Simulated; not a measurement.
# NH2O (doublet): PBE, revPBE, r2SCAN over a scan of the distance N1–O2, cc-pVDZ, part 2 of 3

Gaussian basis; cc-pVDZ, all electrons in the functionals.

**18. revPBE, 1.869 Å**

File in.yaml:

```yaml
crystal:
  periodic: [false, false, false]
  atoms:
    - {symbol: N, position_ang: [0.000000, -0.242228, 0.963926]}
    - {symbol: O, position_ang: [0.000000, 0.209145, -0.849750]}
    - {symbol: H, position_ang: [0.000000, 0.686007, 1.400914]}
    - {symbol: H, position_ang: [0.000000, -0.639753, -1.307585]}
basis:
  gaussian: {orbitals: cc-pVDZ}
magnetization: {spin_polarized: true, initial_magnetization: 1}
hamiltonian: {xc: {name: revPBE}}
```

Run with:

```bash
> dft run in.yaml --threads 1 --pin off --events-out ev --progress --plain --max-ram 2393MiB
```

Log, cut to the lines that bear on the results:

```text
Functional definition: revPBE
  name "revPBE"
  cite "Zhang & Yang, Phys. Rev. Lett. 80, 890 (1998) doi:10.1103/PhysRevLett.80.890"
  cite "Perdew, Burke & Ernzerhof, Phys. Rev. Lett. 77, 3865 (1996) doi:10.1103/PhysRevLett.77.3865"
[...]
449 factors; their error is unknown
[...]
mean field -3564.24273369 eV, -130.9835045328 hartree, gradient 5.9e-5 eV, S^2 0.763501; 0 other end points of the search recorded, 0 dependent functions left out
reference -3564.24275567 eV, -130.9835053405 hartree; 9, 8 occupied and 29, 30 virtual orbitals, 449 factors
Total energy: -3564.24275567 eV, -130.9835053405 hartree
```

Run time: 0.39 s. Hardware: 1 thread of Intel Xeon 6975P-C, shared host.

From the report: ⟨S²⟩ of the determinant 0.764 (pure doublet: 0.75).

From 1.354 Å: +40.0 kcal/mol.

**19. revPBE, 2.208 Å**

File in.yaml:

```yaml
crystal:
  periodic: [false, false, false]
  atoms:
    - {symbol: N, position_ang: [0.000000, -0.285711, 1.138645]}
    - {symbol: O, position_ang: [0.000000, 0.247533, -1.003997]}
    - {symbol: H, position_ang: [0.000000, 0.642524, 1.575633]}
    - {symbol: H, position_ang: [0.000000, -0.601365, -1.461832]}
basis:
  gaussian: {orbitals: cc-pVDZ}
magnetization: {spin_polarized: true, initial_magnetization: 1}
hamiltonian: {xc: {name: revPBE}}
```

Same command.

Log, cut to the lines that bear on the results:

```text
Functional definition: revPBE
  name "revPBE"
  cite "Zhang & Yang, Phys. Rev. Lett. 80, 890 (1998) doi:10.1103/PhysRevLett.80.890"
  cite "Perdew, Burke & Ernzerhof, Phys. Rev. Lett. 77, 3865 (1996) doi:10.1103/PhysRevLett.77.3865"
[...]
449 factors; their error is unknown
[...]
mean field -3563.09173720 eV, -130.9412061920 hartree, gradient 2.2e-5 eV, S^2 1.196454; 5 other end points of the search recorded, 0 dependent functions left out
reference -3563.09176007 eV, -130.9412070322 hartree; 9, 8 occupied and 29, 30 virtual orbitals, 449 factors
Total energy: -3563.09176007 eV, -130.9412070322 hartree
```

Wall time 1.1 s (1 thread of Intel Xeon 6975P-C, shared host).

From the report: ⟨S²⟩ of the determinant 1.196 (pure doublet: 0.75).

From 1.354 Å: +66.5 kcal/mol.

**20. revPBE, 2.482 Å**

File in.yaml:

```yaml
crystal:
  periodic: [false, false, false]
  atoms:
    - {symbol: N, position_ang: [0.000000, -0.320856, 1.279862]}
    - {symbol: O, position_ang: [0.000000, 0.278560, -1.128669]}
    - {symbol: H, position_ang: [0.000000, 0.607379, 1.716850]}
    - {symbol: H, position_ang: [0.000000, -0.570338, -1.586504]}
basis:
  gaussian: {orbitals: cc-pVDZ}
magnetization: {spin_polarized: true, initial_magnetization: 1}
hamiltonian: {xc: {name: revPBE}}
```

Same command.

Log, cut to the lines that bear on the results:

```text
Functional definition: revPBE
  name "revPBE"
  cite "Zhang & Yang, Phys. Rev. Lett. 80, 890 (1998) doi:10.1103/PhysRevLett.80.890"
  cite "Perdew, Burke & Ernzerhof, Phys. Rev. Lett. 77, 3865 (1996) doi:10.1103/PhysRevLett.77.3865"
[...]
449 factors; their error is unknown
[...]
mean field -3562.70884813 eV, -130.9271352781 hartree, gradient 8.4e-6 eV, S^2 1.508163; 10 other end points of the search recorded, 0 dependent functions left out
reference -3562.70887185 eV, -130.9271361497 hartree; 9, 8 occupied and 29, 30 virtual orbitals, 449 factors
Total energy: -3562.70887185 eV, -130.9271361497 hartree
```

Run time: 2 s. Hardware: 1 thread of Intel Xeon 6975P-C, shared host.

From the report: ⟨S²⟩ of the determinant 1.508 (pure doublet: 0.75). The determinant is far from a pure spin state, so its energy mixes those of several spin states (harmless only where they are near-degenerate, as at dissociation).

From 1.354 Å: +75.3 kcal/mol.

**21. revPBE, 2.903 Å**

File in.yaml:

```yaml
crystal:
  periodic: [false, false, false]
  atoms:
    - {symbol: N, position_ang: [0.000000, -0.374856, 1.496843]}
    - {symbol: O, position_ang: [0.000000, 0.326234, -1.320227]}
    - {symbol: H, position_ang: [0.000000, 0.553379, 1.933831]}
    - {symbol: H, position_ang: [0.000000, -0.522664, -1.778062]}
basis:
  gaussian: {orbitals: cc-pVDZ}
magnetization: {spin_polarized: true, initial_magnetization: 1}
hamiltonian: {xc: {name: revPBE}}
```

Launched as before.

Log, cut to the lines that bear on the results:

```text
Functional definition: revPBE
  name "revPBE"
  cite "Zhang & Yang, Phys. Rev. Lett. 80, 890 (1998) doi:10.1103/PhysRevLett.80.890"
  cite "Perdew, Burke & Ernzerhof, Phys. Rev. Lett. 77, 3865 (1996) doi:10.1103/PhysRevLett.77.3865"
[...]
449 factors; their error is unknown
[...]
mean field -3562.48239779 eV, -130.9188133815 hartree, gradient 9.1e-7 eV, S^2 1.682466; 11 other end points of the search recorded, 0 dependent functions left out
reference -3562.48242228 eV, -130.9188142816 hartree; 9, 8 occupied and 29, 30 virtual orbitals, 449 factors
Total energy: -3562.48242228 eV, -130.9188142816 hartree
```

Wall time 2.8 s (1 thread of Intel Xeon 6975P-C, shared host).

From the report: ⟨S²⟩ of the determinant 1.682 (pure doublet: 0.75). The determinant is far from a pure spin state, so its energy mixes those of several spin states (harmless only where they are near-degenerate, as at dissociation).

From 1.354 Å: +80.6 kcal/mol.

**22. revPBE, 3.671 Å**

File in.yaml:

```yaml
crystal:
  periodic: [false, false, false]
  atoms:
    - {symbol: N, position_ang: [0.000000, -0.473365, 1.892665]}
    - {symbol: O, position_ang: [0.000000, 0.413201, -1.669672]}
    - {symbol: H, position_ang: [0.000000, 0.454870, 2.329653]}
    - {symbol: H, position_ang: [0.000000, -0.435697, -2.127507]}
basis:
  gaussian: {orbitals: cc-pVDZ}
magnetization: {spin_polarized: true, initial_magnetization: 1}
hamiltonian: {xc: {name: revPBE}}
```

The command is unchanged.

Log, cut to the lines that bear on the results:

```text
Functional definition: revPBE
  name "revPBE"
  cite "Zhang & Yang, Phys. Rev. Lett. 80, 890 (1998) doi:10.1103/PhysRevLett.80.890"
  cite "Perdew, Burke & Ernzerhof, Phys. Rev. Lett. 77, 3865 (1996) doi:10.1103/PhysRevLett.77.3865"
[...]
449 factors; their error is unknown
[...]
mean field -3562.36495368 eV, -130.9144973902 hartree, gradient 8.2e-7 eV, S^2 1.749411; 9 other end points of the search recorded, 0 dependent functions left out
reference -3562.36498025 eV, -130.9144983664 hartree; 9, 8 occupied and 29, 30 virtual orbitals, 449 factors
Total energy: -3562.36498025 eV, -130.9144983664 hartree
```

It took 2.5 s on 1 thread of Intel Xeon 6975P-C, shared host.

From the report: ⟨S²⟩ of the determinant 1.749 (pure doublet: 0.75). The determinant is far from a pure spin state, so its energy mixes those of several spin states (harmless only where they are near-degenerate, as at dissociation).

From 1.354 Å: +83.3 kcal/mol.

**23. revPBE, 4.693 Å**

File in.yaml:

```yaml
crystal:
  periodic: [false, false, false]
  atoms:
    - {symbol: N, position_ang: [0.000000, -0.586527, 2.282254]}
    - {symbol: O, position_ang: [0.000000, 0.546858, -2.271831]}
    - {symbol: H, position_ang: [0.000000, 0.341708, 2.719242]}
    - {symbol: H, position_ang: [0.000000, -0.302040, -2.729666]}
basis:
  gaussian: {orbitals: cc-pVDZ}
magnetization: {spin_polarized: true, initial_magnetization: 1}
hamiltonian: {xc: {name: revPBE}}
```

Same command.

Log, cut to the lines that bear on the results:

```text
Functional definition: revPBE
  name "revPBE"
  cite "Zhang & Yang, Phys. Rev. Lett. 80, 890 (1998) doi:10.1103/PhysRevLett.80.890"
  cite "Perdew, Burke & Ernzerhof, Phys. Rev. Lett. 77, 3865 (1996) doi:10.1103/PhysRevLett.77.3865"
[...]
449 factors; their error is unknown
[...]
mean field -3562.33764995 eV, -130.9134939963 hartree, gradient 6.4e-6 eV, S^2 1.755962; 7 other end points of the search recorded, 0 dependent functions left out
reference -3562.33767878 eV, -130.9134950559 hartree; 9, 8 occupied and 29, 30 virtual orbitals, 449 factors
Total energy: -3562.33767878 eV, -130.9134950559 hartree
```

Run time: 3.1 s. Hardware: 1 thread of Intel Xeon 6975P-C, shared host.

From the report: ⟨S²⟩ of the determinant 1.756 (pure doublet: 0.75). The determinant is far from a pure spin state, so its energy mixes those of several spin states (harmless only where they are near-degenerate, as at dissociation).

From 1.354 Å: +83.9 kcal/mol.

**24. r2SCAN, 1.075 Å**

File in.yaml:

```yaml
crystal:
  periodic: [false, false, false]
  atoms:
    - {symbol: N, position_ang: [0.000000, -0.140384, 0.554704]}
    - {symbol: O, position_ang: [0.000000, 0.119234, -0.488475]}
    - {symbol: H, position_ang: [0.000000, 0.787851, 0.991692]}
    - {symbol: H, position_ang: [0.000000, -0.729664, -0.946310]}
basis:
  gaussian: {orbitals: cc-pVDZ}
magnetization: {spin_polarized: true, initial_magnetization: 1}
hamiltonian: {xc: {name: r2SCAN}}
```

The command is unchanged.

Log, cut to the lines that bear on the results:

```text
Functional definition: r2SCAN
  name "r2SCAN"
  cite "Furness, Kaplan, Ning, Perdew & Sun, J. Phys. Chem. Lett. 11, 8208 (2020) doi:10.1021/acs.jpclett.0c02405"
  cite "Furness, Kaplan, Ning, Perdew & Sun, J. Phys. Chem. Lett. 11, 9248 (2020) doi:10.1021/acs.jpclett.0c03077"
  parent r2scan
[...]
449 factors; their error is unknown
[...]
mean field -3561.76570641 eV, -130.8924754589 hartree, gradient 6.2e-5 eV, S^2 0.753247; 0 other end points of the search recorded, 0 dependent functions left out
reference -3561.76571210 eV, -130.8924756683 hartree; 9, 8 occupied and 29, 30 virtual orbitals, 449 factors
Total energy: -3561.76571210 eV, -130.8924756683 hartree
```

It took 0.75 s on 1 thread of Intel Xeon 6975P-C, shared host.

From the report: ⟨S²⟩ of the determinant 0.753 (pure doublet: 0.75).

**25. r2SCAN, 1.205 Å**

File in.yaml:

```yaml
crystal:
  periodic: [false, false, false]
  atoms:
    - {symbol: N, position_ang: [0.000000, -0.157059, 0.621705]}
    - {symbol: O, position_ang: [0.000000, 0.133955, -0.547626]}
    - {symbol: H, position_ang: [0.000000, 0.771176, 1.058693]}
    - {symbol: H, position_ang: [0.000000, -0.714943, -1.005461]}
basis:
  gaussian: {orbitals: cc-pVDZ}
magnetization: {spin_polarized: true, initial_magnetization: 1}
hamiltonian: {xc: {name: r2SCAN}}
output: {forces: true}
```

Launched as before.

Log:

```text
Functional definition: r2SCAN
  name "r2SCAN"
  cite "Furness, Kaplan, Ning, Perdew & Sun, J. Phys. Chem. Lett. 11, 8208 (2020) doi:10.1021/acs.jpclett.0c02405"
  cite "Furness, Kaplan, Ning, Perdew & Sun, J. Phys. Chem. Lett. 11, 9248 (2020) doi:10.1021/acs.jpclett.0c03077"
  parent r2scan
  parameter k0 = 0.174
  parameter k1 = 0.065
  parameter a1 = 4.9479
  exchange = r2scan_x(k0 = k0, k1 = k1, a1 = a1)
  correlation = r2scan_c
449 factors; their error is unknown
mean field evaluation 1: about -3561.8975 eV, gradient 2.5e1 eV
mean field evaluation 2: about -3561.3280 eV, gradient 2.8e1 eV
mean field evaluation 4: about -3564.4125 eV, gradient 3.4e-1 eV
mean field evaluation 8: about -3564.4171 eV, gradient 2.9e-2 eV
mean field evaluation 16: about -3564.3931 eV, gradient 7.5e-5 eV
mean field -3564.39314908 eV, -130.9890321963 hartree, gradient 7.5e-5 eV, S^2 0.753686; 0 other end points of the search recorded, 0 dependent functions left out
the calculation of the forces begins
reference -3564.39315458 eV, -130.9890323984 hartree; 9, 8 occupied and 29, 30 virtual orbitals, 449 factors
Total energy: -3564.39315458 eV, -130.9890323984 hartree
Atom 0 at     0.000000    -0.157059     0.621705 Å, force    -0.000000    -1.964642    10.232533 eV/Å
Atom 1 at     0.000000     0.133955    -0.547626 Å, force     0.000000     1.960416   -10.232054 eV/Å
Atom 2 at     0.000000     0.771176     1.058693 Å, force     0.000000     0.244220     0.795535 eV/Å
Atom 3 at     0.000000    -0.714943    -1.005461 Å, force    -0.000000    -0.239994    -0.796014 eV/Å
Dipole moment:     0.000000     0.014671    -0.237283 e Å
```

Wall time 0.87 s (1 thread of Intel Xeon 6975P-C, shared host).

From the report: ⟨S²⟩ of the determinant 0.754 (pure doublet: 0.75).

**26. r2SCAN, 1.354 Å**

File in.yaml:

```yaml
crystal:
  periodic: [false, false, false]
  atoms:
    - {symbol: N, position_ang: [0.000000, -0.176115, 0.698274]}
    - {symbol: O, position_ang: [0.000000, 0.150778, -0.615224]}
    - {symbol: H, position_ang: [0.000000, 0.752120, 1.135262]}
    - {symbol: H, position_ang: [0.000000, -0.698120, -1.073059]}
basis:
  gaussian: {orbitals: cc-pVDZ}
magnetization: {spin_polarized: true, initial_magnetization: 1}
hamiltonian: {xc: {name: r2SCAN}}
```

Same command.

Log, cut to the lines that bear on the results:

```text
Functional definition: r2SCAN
  name "r2SCAN"
  cite "Furness, Kaplan, Ning, Perdew & Sun, J. Phys. Chem. Lett. 11, 8208 (2020) doi:10.1021/acs.jpclett.0c02405"
  cite "Furness, Kaplan, Ning, Perdew & Sun, J. Phys. Chem. Lett. 11, 9248 (2020) doi:10.1021/acs.jpclett.0c03077"
  parent r2scan
[...]
449 factors; their error is unknown
[...]
mean field -3565.15252123 eV, -131.0169386082 hartree, gradient 1.9e-5 eV, S^2 0.754017; 0 other end points of the search recorded, 0 dependent functions left out
reference -3565.15252670 eV, -131.0169388089 hartree; 9, 8 occupied and 29, 30 virtual orbitals, 449 factors
Total energy: -3565.15252670 eV, -131.0169388089 hartree
```

Wall time 0.81 s (1 thread of Intel Xeon 6975P-C, shared host).

From the report: ⟨S²⟩ of the determinant 0.754 (pure doublet: 0.75).

**27. r2SCAN, 1.503 Å**

File in.yaml:

```yaml
crystal:
  periodic: [false, false, false]
  atoms:
    - {symbol: N, position_ang: [0.000000, -0.195283, 0.775292]}
    - {symbol: O, position_ang: [0.000000, 0.167700, -0.683218]}
    - {symbol: H, position_ang: [0.000000, 0.732952, 1.212280]}
    - {symbol: H, position_ang: [0.000000, -0.681198, -1.141053]}
basis:
  gaussian: {orbitals: cc-pVDZ}
magnetization: {spin_polarized: true, initial_magnetization: 1}
hamiltonian: {xc: {name: r2SCAN}}
```

The command is unchanged.

Log, cut to the lines that bear on the results:

```text
Functional definition: r2SCAN
  name "r2SCAN"
  cite "Furness, Kaplan, Ning, Perdew & Sun, J. Phys. Chem. Lett. 11, 8208 (2020) doi:10.1021/acs.jpclett.0c02405"
  cite "Furness, Kaplan, Ning, Perdew & Sun, J. Phys. Chem. Lett. 11, 9248 (2020) doi:10.1021/acs.jpclett.0c03077"
  parent r2scan
[...]
449 factors; their error is unknown
[...]
mean field -3564.89770093 eV, -131.0075741348 hartree, gradient 4.8e-5 eV, S^2 0.754258; 0 other end points of the search recorded, 0 dependent functions left out
reference -3564.89770642 eV, -131.0075743363 hartree; 9, 8 occupied and 29, 30 virtual orbitals, 449 factors
Total energy: -3564.89770642 eV, -131.0075743363 hartree
```

Run time: 0.75 s. Hardware: 1 thread of Intel Xeon 6975P-C, shared host.

From the report: ⟨S²⟩ of the determinant 0.754 (pure doublet: 0.75).

From 1.354 Å: +5.9 kcal/mol.

**28. r2SCAN, 1.670 Å**

File in.yaml:

```yaml
crystal:
  periodic: [false, false, false]
  atoms:
    - {symbol: N, position_ang: [0.000000, -0.216703, 0.861363]}
    - {symbol: O, position_ang: [0.000000, 0.186611, -0.759204]}
    - {symbol: H, position_ang: [0.000000, 0.711532, 1.298351]}
    - {symbol: H, position_ang: [0.000000, -0.662287, -1.217039]}
basis:
  gaussian: {orbitals: cc-pVDZ}
magnetization: {spin_polarized: true, initial_magnetization: 1}
hamiltonian: {xc: {name: r2SCAN}}
output: {forces: true}
```

Launched as before.

Log:

```text
Functional definition: r2SCAN
  name "r2SCAN"
  cite "Furness, Kaplan, Ning, Perdew & Sun, J. Phys. Chem. Lett. 11, 8208 (2020) doi:10.1021/acs.jpclett.0c02405"
  cite "Furness, Kaplan, Ning, Perdew & Sun, J. Phys. Chem. Lett. 11, 9248 (2020) doi:10.1021/acs.jpclett.0c03077"
  parent r2scan
  parameter k0 = 0.174
  parameter k1 = 0.065
  parameter a1 = 4.9479
  exchange = r2scan_x(k0 = k0, k1 = k1, a1 = a1)
  correlation = r2scan_c
449 factors; their error is unknown
mean field evaluation 1: about -3562.4681 eV, gradient 2.2e1 eV
mean field evaluation 2: about -3558.3702 eV, gradient 3.9e1 eV
mean field evaluation 4: about -3564.1901 eV, gradient 1.5e0 eV
mean field evaluation 8: about -3564.2054 eV, gradient 7.5e-2 eV
mean field evaluation 16: about -3564.1818 eV, gradient 6.5e-4 eV
mean field -3564.18178035 eV, -130.9812645385 hartree, gradient 5.8e-5 eV, S^2 0.755275; 0 other end points of the search recorded, 0 dependent functions left out
the calculation of the forces begins
reference -3564.18178589 eV, -130.9812647423 hartree; 9, 8 occupied and 29, 30 virtual orbitals, 449 factors
Total energy: -3564.18178589 eV, -130.9812647423 hartree
Atom 0 at     0.000000    -0.216703     0.861363 Å, force     0.000000    -0.876884    -4.391546 eV/Å
Atom 1 at     0.000000     0.186611    -0.759204 Å, force    -0.000000     0.682609     4.436390 eV/Å
Atom 2 at     0.000000     0.711532     1.298351 Å, force     0.000000     1.024742    -0.539818 eV/Å
Atom 3 at     0.000000    -0.662287    -1.217039 Å, force     0.000000    -0.830467     0.494973 eV/Å
Dipole moment:    -0.000000    -0.012048     0.018631 e Å
```

It took 0.96 s on 1 thread of Intel Xeon 6975P-C, shared host.

From the report: ⟨S²⟩ of the determinant 0.755 (pure doublet: 0.75).

From 1.354 Å: +22.4 kcal/mol.

**29. r2SCAN, 1.869 Å**

File in.yaml:

```yaml
crystal:
  periodic: [false, false, false]
  atoms:
    - {symbol: N, position_ang: [0.000000, -0.242228, 0.963926]}
    - {symbol: O, position_ang: [0.000000, 0.209145, -0.849750]}
    - {symbol: H, position_ang: [0.000000, 0.686007, 1.400914]}
    - {symbol: H, position_ang: [0.000000, -0.639753, -1.307585]}
basis:
  gaussian: {orbitals: cc-pVDZ}
magnetization: {spin_polarized: true, initial_magnetization: 1}
hamiltonian: {xc: {name: r2SCAN}}
output: {forces: true}
```

Launched as before.

Log:

```text
Functional definition: r2SCAN
  name "r2SCAN"
  cite "Furness, Kaplan, Ning, Perdew & Sun, J. Phys. Chem. Lett. 11, 8208 (2020) doi:10.1021/acs.jpclett.0c02405"
  cite "Furness, Kaplan, Ning, Perdew & Sun, J. Phys. Chem. Lett. 11, 9248 (2020) doi:10.1021/acs.jpclett.0c03077"
  parent r2scan
  parameter k0 = 0.174
  parameter k1 = 0.065
  parameter a1 = 4.9479
  exchange = r2scan_x(k0 = k0, k1 = k1, a1 = a1)
  correlation = r2scan_c
449 factors; their error is unknown
mean field evaluation 1: about -3560.6974 eV, gradient 2.6e1 eV
mean field evaluation 2: about -3526.5498 eV, gradient 8.1e1 eV
mean field evaluation 4: about -3563.1138 eV, gradient 4.7e0 eV
mean field evaluation 8: about -3563.2342 eV, gradient 1.9e-1 eV
mean field evaluation 16: about -3563.2198 eV, gradient 6.5e-4 eV
mean field evaluation 32: about -3563.2198 eV, gradient 1.7e-5 eV
mean field -3563.21979909 eV, -130.9459123794 hartree, gradient 1.7e-5 eV, S^2 0.808176; 2 other end points of the search recorded, 0 dependent functions left out
the calculation of the forces begins
reference -3563.21980474 eV, -130.9459125869 hartree; 9, 8 occupied and 29, 30 virtual orbitals, 449 factors
Total energy: -3563.21980474 eV, -130.9459125869 hartree
Atom 0 at     0.000000    -0.242228     0.963926 Å, force    -0.000000    -1.097323    -4.098988 eV/Å
Atom 1 at     0.000000     0.209145    -0.849750 Å, force    -0.000000     0.871441     4.099264 eV/Å
Atom 2 at     0.000000     0.686007     1.400914 Å, force     0.000000     1.204500    -0.514138 eV/Å
Atom 3 at     0.000000    -0.639753    -1.307585 Å, force     0.000000    -0.978618     0.513861 eV/Å
Dipole moment:     0.000000    -0.021699     0.095582 e Å
```

It took 1.2 s on 1 thread of Intel Xeon 6975P-C, shared host.

From the report: ⟨S²⟩ of the determinant 0.808 (pure doublet: 0.75).

From 1.354 Å: +44.6 kcal/mol.

**30. r2SCAN, 2.208 Å**

File in.yaml:

```yaml
crystal:
  periodic: [false, false, false]
  atoms:
    - {symbol: N, position_ang: [0.000000, -0.285711, 1.138645]}
    - {symbol: O, position_ang: [0.000000, 0.247533, -1.003997]}
    - {symbol: H, position_ang: [0.000000, 0.642524, 1.575633]}
    - {symbol: H, position_ang: [0.000000, -0.601365, -1.461832]}
basis:
  gaussian: {orbitals: cc-pVDZ}
magnetization: {spin_polarized: true, initial_magnetization: 1}
hamiltonian: {xc: {name: r2SCAN}}
output: {forces: true}
```

Same command.

Log:

```text
Functional definition: r2SCAN
  name "r2SCAN"
  cite "Furness, Kaplan, Ning, Perdew & Sun, J. Phys. Chem. Lett. 11, 8208 (2020) doi:10.1021/acs.jpclett.0c02405"
  cite "Furness, Kaplan, Ning, Perdew & Sun, J. Phys. Chem. Lett. 11, 9248 (2020) doi:10.1021/acs.jpclett.0c03077"
  parent r2scan
  parameter k0 = 0.174
  parameter k1 = 0.065
  parameter a1 = 4.9479
  exchange = r2scan_x(k0 = k0, k1 = k1, a1 = a1)
  correlation = r2scan_c
449 factors; their error is unknown
mean field evaluation 1: about -3555.8258 eV, gradient 3.7e1 eV
mean field evaluation 2: about -3430.9814 eV, gradient 1.2e2 eV
mean field evaluation 4: about -3560.3172 eV, gradient 1.7e1 eV
mean field evaluation 8: about -3561.9994 eV, gradient 3.9e0 eV
mean field evaluation 16: about -3562.3179 eV, gradient 2.2e-2 eV
mean field evaluation 32: about -3562.2963 eV, gradient 2.1e-3 eV
mean field -3562.29626395 eV, -130.9119730891 hartree, gradient 2.5e-5 eV, S^2 1.422117; 4 other end points of the search recorded, 0 dependent functions left out
the calculation of the forces begins
reference -3562.29626980 eV, -130.9119733041 hartree; 9, 8 occupied and 29, 30 virtual orbitals, 449 factors
Total energy: -3562.29626980 eV, -130.9119733041 hartree
Atom 0 at     0.000000    -0.285711     1.138645 Å, force    -0.000000    -1.137636    -1.500861 eV/Å
Atom 1 at     0.000000     0.247533    -1.003997 Å, force     0.000000     0.932676     1.433091 eV/Å
Atom 2 at     0.000000     0.642524     1.575633 Å, force     0.000000     1.078404     0.001155 eV/Å
Atom 3 at     0.000000    -0.601365    -1.461832 Å, force     0.000000    -0.873444     0.066615 eV/Å
Dipole moment:     0.000000    -0.024042     0.087216 e Å
```

Run time: 2.4 s. Hardware: 1 thread of Intel Xeon 6975P-C, shared host.

From the report: ⟨S²⟩ of the determinant 1.422 (pure doublet: 0.75). The determinant is far from a pure spin state, so its energy mixes those of several spin states (harmless only where they are near-degenerate, as at dissociation).

From 1.354 Å: +65.9 kcal/mol.

[end of part 2 of 3]
